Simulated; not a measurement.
**SiH (doublet): correlated methods under varied settings at distance Si1–H2 = 1.366 Å**

Aim: run SiH (doublet) at one geometry under a spread of methods and options, and see what each costs and gives.

Computed with an electronic-structure code, Gaussian basis. Level: the settings change from run to run.

22 further runs of the same task are left out: 1 for a known fault of the program, 19 that didn't finish, 2 set aside as unsound or not needed.

**1. What is computed**

The geometry derives from a PBE0/def2-TZVP stationary point (not a proven minimum). One bond is set to the value named and the two fragments are kept rigid.

2 atoms, charge 0, spin multiplicity 2.

Atoms are counted from 1 here; the program's logs count them from 0.

Bond lengths: Si1–H2 1.366 Å.

**2. CASCI(3,3)/6-31G***

in.yaml

```yaml
crystal:
  periodic: [false, false, false]
  atoms:
    - {symbol: Si, position_ang: [0.000000, 0.000000, 0.000000]}
    - {symbol: H, position_ang: [0.000000, 0.000000, 1.366000]}
basis:
  gaussian: {orbitals: "6-31G*"}
magnetization: {spin_polarized: false, initial_magnetization: 1}
correlation: {active_space: {window: {electrons: 3, orbitals: 3}, fixed_orbitals: true}}
scf: {lower_state_search: light}
output: {forces: true}
```

The run is started by

```console
$ dft run in.yaml --threads 1 --pin off --events-out ev --progress --plain --max-ram 2393MiB
```

Output:

```text
Functional definition: HF
  name "HF"
  cite "Fock, Z. Phys. 61, 126 (1930) doi:10.1007/BF01340294"
  parent pbe
  exchange = exact_x
  correlation = 0
197 factors; integrals over basis functions are off by at most 7.8e-4 eV
mean field evaluation 1: about -7874.6837 eV, gradient 5.8e0 eV
mean field evaluation 2: about -7874.6856 eV, gradient 5.8e0 eV
mean field evaluation 4: about -7874.9176 eV, gradient 2.9e-1 eV
mean field evaluation 8: about -7874.9182 eV, gradient 8.2e-4 eV
mean field evaluation 16: about -7874.9182 eV, gradient 1.8e-6 eV
mean field -7874.91816386 eV, -289.3979047108 hartree, gradient 2.3e-6 eV, S^2 0.750000; 2 other end points of the search recorded, 0 dependent functions left out
reference -7874.91816386 eV, -289.3979047108 hartree; 8, 7 occupied and 13, 14 virtual orbitals, 197 factors
state -7875.01477590 eV, -289.4014551376 hartree
the calculation of the forces begins
Total energy: -7875.01477590 eV, -289.4014551376 hartree
Atom 0 at     0.000000     0.000000     0.000000 Å, force     0.000000     0.000000    -3.446652 eV/Å
Atom 1 at     0.000000     0.000000     1.366000 Å, force    -0.000000    -0.000000     3.446652 eV/Å
Dipole moment:     0.000000     0.000000     0.172120 e Å
```

Wall time 0.12 s (1 thread of Arm Neoverse V2, shared host).

From the report: 2 determinants; active occupations 1.98, 1.00, 0.02.

**3. CISDT/6-31++G****

in.yaml

```yaml
crystal:
  periodic: [false, false, false]
  atoms:
    - {symbol: Si, position_ang: [0.000000, 0.000000, 0.000000]}
    - {symbol: H, position_ang: [0.000000, 0.000000, 1.366000]}
basis:
  gaussian: {orbitals: "6-31++G**"}
magnetization: {spin_polarized: false, initial_magnetization: 1}
correlation: {active_space: {ras: {orbitals: [2, 1, 21], electrons: 5, max_holes: 3, max_particles: 3}, fixed_orbitals: true}}
scf: {lower_state_search: off}
```

Same command.

Output:

```text
Functional definition: HF
  name "HF"
  cite "Fock, Z. Phys. 61, 126 (1930) doi:10.1007/BF01340294"
  parent pbe
  exchange = exact_x
  correlation = 0
these checks for a lower state are left out or cut short: stability, starts, cluster_reference, orbital_swaps, neighbouring_geometries, increment
246 factors; integrals over basis functions are off by at most 1.7e-3 eV
mean field evaluation 1: about -7874.6919 eV, gradient 6.1e0 eV
mean field evaluation 2: about -7874.6938 eV, gradient 6.1e0 eV
mean field evaluation 4: about -7874.9887 eV, gradient 3.7e-1 eV
mean field evaluation 8: about -7874.9895 eV, gradient 1.8e-4 eV
mean field -7874.98945243 eV, -289.4005245171 hartree, gradient 9.7e-7 eV, S^2 0.750000; 0 other end points of the search recorded, 0 dependent functions left out
reference -7874.98945243 eV, -289.4005245171 hartree; 8, 7 occupied and 21, 22 virtual orbitals, 246 factors
state -7877.28678428 eV, -289.4849499057 hartree
Total energy: -7877.28678428 eV, -289.4849499057 hartree
Checks for a lower state left out: stability, starts, cluster_reference, orbital_swaps, neighbouring_geometries, increment
```

Wall time 0.6 s (1 thread of Arm Neoverse V2, shared host).

From the report: 15,964 determinants.

**4. CCSDT on ROHF/cc-pVTZ-DK**

in.yaml

```yaml
crystal:
  periodic: [false, false, false]
  atoms:
    - {symbol: Si, position_ang: [0.000000, 0.000000, 0.000000]}
    - {symbol: H, position_ang: [0.000000, 0.000000, 1.366000]}
basis:
  gaussian: {orbitals: cc-pVTZ-DK}
magnetization: {spin_polarized: false, initial_magnetization: 1}
correlation: {method: ccsdt, electrons: outside_noble_gas}
```

Same command.

Output:

```text
Functional definition: HF
  name "HF"
  cite "Fock, Z. Phys. 61, 126 (1930) doi:10.1007/BF01340294"
  parent pbe
  exchange = exact_x
  correlation = 0
521 factors; integrals over basis functions are off by at most 1.4e-7 eV
mean field evaluation 1: about -7891.7745 eV, gradient 6.5e0 eV
mean field evaluation 2: about -7891.7758 eV, gradient 6.5e0 eV
mean field evaluation 4: about -7892.0603 eV, gradient 4.2e-1 eV
mean field evaluation 8: about -7892.0611 eV, gradient 1.8e-4 eV
mean field evaluation 16: about -7891.7493 eV, gradient 4.8e0 eV
mean field evaluation 32: about -7892.0611 eV, gradient 1.4e-2 eV
mean field -7892.06106751 eV, -290.0278948000 hartree, gradient 1.8e-6 eV, S^2 0.750000; 2 other end points of the search recorded, 0 dependent functions left out
mean field evaluation 64: about -7892.1943 eV, gradient 2.5e-4 eV
mean field evaluation 96: about -7892.1943 eV, gradient 2.0e-4 eV
5 core orbitals not correlated: weight in the atoms' cores, before any rotation towards them, 1.000 or more for the frozen orbitals, at most 0.000 for the correlated occupied ones
reference -7892.06106751 eV, -290.0278948000 hartree; 3, 2 occupied and 40, 41 virtual orbitals, 521 factors
second order -2.27883610 eV of doubles, -0.06968148 eV of singles
cycle   1  -2.77233846 eV  change   -4.2e-1 eV  update   6.2e-2
cycle   2  -3.05486385 eV  change   -2.8e-1 eV  update   2.9e-2
cycle   3  -3.05883491 eV  change   -4.0e-3 eV  update   8.2e-3
cycle   4  -3.06581784 eV  change   -7.0e-3 eV  update   4.1e-3
cycle   5  -3.06508179 eV  change    7.4e-4 eV  update   1.3e-3
cycle   6  -3.06453620 eV  change    5.5e-4 eV  update   5.5e-4
cycle   7  -3.06500928 eV  change   -4.7e-4 eV  update   2.1e-4
cycle   8  -3.06499206 eV  change    1.7e-5 eV  update   6.3e-5
cycle   9  -3.06495524 eV  change    3.7e-5 eV  update   2.2e-5
cycle  10  -3.06496091 eV  change   -5.7e-6 eV  update   7.7e-6
cycle  11  -3.06496209 eV  change   -1.2e-6 eV  update   2.6e-6
cycle  12  -3.06496169 eV  change    4.0e-7 eV  update   8.3e-7
cycle  13  -3.06496115 eV  change    5.4e-7 eV  update   2.8e-7
Total energy: -7895.12602867 eV, -290.1405300449 hartree
Relativity: scalar
```

It took 2.7 s on 1 thread of Arm Neoverse V2, shared host.

From the report: correlation -3.0650 eV; T1 0.022; largest double amplitude 0.10.

**5. CCSDT(Q)/cc-pVDZ**

in.yaml

```yaml
crystal:
  periodic: [false, false, false]
  atoms:
    - {symbol: Si, position_ang: [0.000000, 0.000000, 0.000000]}
    - {symbol: H, position_ang: [0.000000, 0.000000, 1.366000]}
basis:
  gaussian: {orbitals: cc-pVDZ}
magnetization: {spin_polarized: false, initial_magnetization: 1}
hamiltonian: {xc: {name: r2SCAN}}
correlation: {method: ccsdt_q, electrons: valence}
scf: {lower_state_search: light}
```

The command is unchanged.

Output:

```text
Functional definition: r2SCAN
  name "r2SCAN"
  cite "Furness, Kaplan, Ning, Perdew & Sun, J. Phys. Chem. Lett. 11, 8208 (2020) doi:10.1021/acs.jpclett.0c02405"
  cite "Furness, Kaplan, Ning, Perdew & Sun, J. Phys. Chem. Lett. 11, 9248 (2020) doi:10.1021/acs.jpclett.0c03077"
  parent r2scan
  parameter k0 = 0.174
  parameter k1 = 0.065
  parameter a1 = 4.9479
  exchange = r2scan_x(k0 = k0, k1 = k1, a1 = a1)
  correlation = r2scan_c
405 factors; integrals over basis functions are off by at most 2.0e-7 eV
mean field evaluation 1: about -7889.3363 eV, gradient 7.6e0 eV
mean field evaluation 2: about -7889.3339 eV, gradient 7.6e0 eV
mean field evaluation 4: about -7889.5682 eV, gradient 1.3e0 eV
mean field evaluation 8: about -7889.5590 eV, gradient 1.6e0 eV
mean field evaluation 16: about -7889.3363 eV, gradient 7.6e0 eV
mean field evaluation 32: about -7889.5526 eV, gradient 1.9e0 eV
mean field -7889.57884590 eV, -289.9366748383 hartree, gradient 1.7e-6 eV, S^2 0.750000; 4 other end points of the search recorded, 0 dependent functions left out
mean field evaluation 64: about -7875.4737 eV, gradient 4.4e-1 eV
5 core orbitals not correlated: weight in the atoms' cores, before any rotation towards them, 1.000 or more for the frozen orbitals, at most 0.000 for the correlated occupied ones
reference -7875.30609750 eV, -289.4121610088 hartree; 3, 2 occupied and 15, 16 virtual orbitals, 405 factors
second order -1.86007146 eV of doubles, -0.10444945 eV of singles
cycle   1  -2.39056469 eV  change   -4.3e-1 eV  update   5.8e-2
cycle   2  -2.61534219 eV  change   -2.2e-1 eV  update   2.6e-2
cycle   3  -2.63043459 eV  change   -1.5e-2 eV  update   8.1e-3
cycle   4  -2.63390465 eV  change   -3.5e-3 eV  update   2.7e-3
cycle   5  -2.63224145 eV  change    1.7e-3 eV  update   1.1e-3
cycle   6  -2.63249726 eV  change   -2.6e-4 eV  update   4.0e-4
cycle   7  -2.63270095 eV  change   -2.0e-4 eV  update   1.3e-4
cycle   8  -2.63262567 eV  change    7.5e-5 eV  update   4.0e-5
cycle   9  -2.63261171 eV  change    1.4e-5 eV  update   1.1e-5
cycle  10  -2.63261772 eV  change   -6.0e-6 eV  update   3.3e-6
cycle  11  -2.63261787 eV  change   -1.5e-7 eV  update   1.1e-6
cycle  12  -2.63261785 eV  change    1.8e-8 eV  update   4.2e-7
perturbative correction -0.00131931 eV, -0.0000484838 hartree
Total energy: -7877.94003466 eV, -289.5089564142 hartree
```

Run time: 2.4 s. Hardware: 1 thread of Arm Neoverse V2, shared host.

From the report: correlation -2.6339 eV; T1 0.020; largest double amplitude 0.10. The orbitals are Kohn-Sham ones, so correlation energy and T1 don't compare with those on Hartree-Fock orbitals.

**6. CCSDT(Q)/B on UHF/def2-mTZVP**

in.yaml

```yaml
crystal:
  periodic: [false, false, false]
  atoms:
    - {symbol: Si, position_ang: [0.000000, 0.000000, 0.000000]}
    - {symbol: H, position_ang: [0.000000, 0.000000, 1.366000]}
basis:
  gaussian: {orbitals: def2-mTZVP}
magnetization: {spin_polarized: true, initial_magnetization: 1}
correlation: {method: ccsdt_q_b, electrons: all}
output: {forces: true}
```

Same command.

Output:

```text
Functional definition: HF
  name "HF"
  cite "Fock, Z. Phys. 61, 126 (1930) doi:10.1007/BF01340294"
  parent pbe
  exchange = exact_x
  correlation = 0
352 factors; integrals over basis functions are off by at most 2.6e-7 eV
mean field evaluation 1: about -7875.1614 eV, gradient 5.0e0 eV
mean field evaluation 2: about -7875.1616 eV, gradient 5.0e0 eV
mean field evaluation 4: about -7875.4730 eV, gradient 3.6e-1 eV
mean field evaluation 8: about -7875.4752 eV, gradient 2.1e-6 eV
mean field evaluation 16: about -7875.4758 eV, gradient 1.0e-3 eV
mean field evaluation 32: about -7875.4751 eV, gradient 2.6e-1 eV
mean field evaluation 64: about -7872.7497 eV, gradient 3.1e0 eV
mean field evaluation 96: about -7873.1080 eV, gradient 6.0e-1 eV
mean field evaluation 128: about -7872.9523 eV, gradient 4.3e-4 eV
mean field -7875.47519757 eV, -289.4183753217 hartree, gradient 3.5e-6 eV, S^2 0.760284; 6 other end points of the search recorded, 0 dependent functions left out
determinant -7875.47519757 eV, -289.4183753217 hartree, with singles and doubles -7878.35010641 eV, -289.5240262730 hartree
determinant -7873.11338917 eV, -289.3315804640 hartree, with singles and doubles -7876.33133426 eV, -289.4498377650 hartree
determinant -7872.95233817 eV, -289.3256619489 hartree, with singles and doubles -7876.13457932 eV, -289.4426071544 hartree
reference -7875.47519757 eV, -289.4183753217 hartree; 8, 7 occupied and 17, 18 virtual orbitals, 352 factors
second order -2.35034494 eV of doubles, -0.00000000 eV of singles
cycle   1  -2.68622742 eV  change   -3.4e-1 eV  update   5.6e-2
cycle   2  -2.93989764 eV  change   -2.5e-1 eV  update   2.7e-2
cycle   3  -2.93377174 eV  change    6.1e-3 eV  update   7.2e-3
cycle   4  -2.93975322 eV  change   -6.0e-3 eV  update   3.0e-3
cycle   5  -2.93974715 eV  change    6.1e-6 eV  update   1.0e-3
cycle   6  -2.93935324 eV  change    3.9e-4 eV  update   4.0e-4
cycle   7  -2.93945379 eV  change   -1.0e-4 eV  update   1.4e-4
cycle   8  -2.93949206 eV  change   -3.8e-5 eV  update   3.8e-5
cycle   9  -2.93947575 eV  change    1.6e-5 eV  update   1.3e-5
cycle  10  -2.93947660 eV  change   -8.6e-7 eV  update   5.4e-6
cycle  11  -2.93947584 eV  change    7.6e-7 eV  update   2.3e-6
cycle  12  -2.93947634 eV  change   -4.9e-7 eV  update   9.8e-7
cycle  13  -2.93947550 eV  change    8.3e-7 eV  update   4.7e-7
cycle  14  -2.93947542 eV  change    7.6e-8 eV  update   1.6e-7
cycle  15  -2.93947542 eV  change    3.4e-9 eV  update   6.4e-8
cycle  16  -2.93947545 eV  change   -2.9e-8 eV  update   2.5e-8
perturbative correction -0.00063312 eV, -0.0000232666 hartree
the calculation of the forces begins
Total energy: -7878.41530613 eV, -289.5264223187 hartree
Atom 0 at     0.000000     0.000000     0.000000 Å, force     0.000000     0.000000    -3.591836 eV/Å
Atom 1 at     0.000000     0.000000     1.366000 Å, force    -0.000000    -0.000000     3.591836 eV/Å
Dipole moment:    -0.000000     0.000000     0.114661 e Å
```

It took 76 s on 1 thread of Arm Neoverse V2, shared host; peak memory 1.2 GiB.

From the report: ⟨S²⟩ of the determinant 0.760 (pure doublet: 0.75); correlation -2.9401 eV; T1 0.009; largest double amplitude 0.09.

**7. All runs side by side**

```tsv
level	correlated	functions	energy (eV)	time
CASCI(3,3)/6-31G*		21	-7875.0148	0.12 s
CISDT/6-31++G**	outside noble gas	29	-7877.2868	0.6 s
CCSDT on ROHF/cc-pVTZ-DK	outside noble gas	48	-7895.1260	2.7 s
CCSDT(Q)/cc-pVDZ (on r2SCAN orbitals)	valence	23	-7877.9400	2.4 s
CCSDT(Q)/B on UHF/def2-mTZVP	all	25	-7878.4153	76 s
```

**8. Results**

| quantity | value |
| --- | --- |
| runs | 5 |
| quickest | CASCI(3,3)/6-31G*, 0.12 s |
| slowest | CCSDT(Q)/B on UHF/def2-mTZVP, 76 s |

In words: Total energies in different bases, with other cores or another treatment of relativity can't be set against each other. CCSDT(Q)/B on UHF/def2-mTZVP took 634 times as long as CASCI(3,3)/6-31G*; the jobs differ in more than the method.
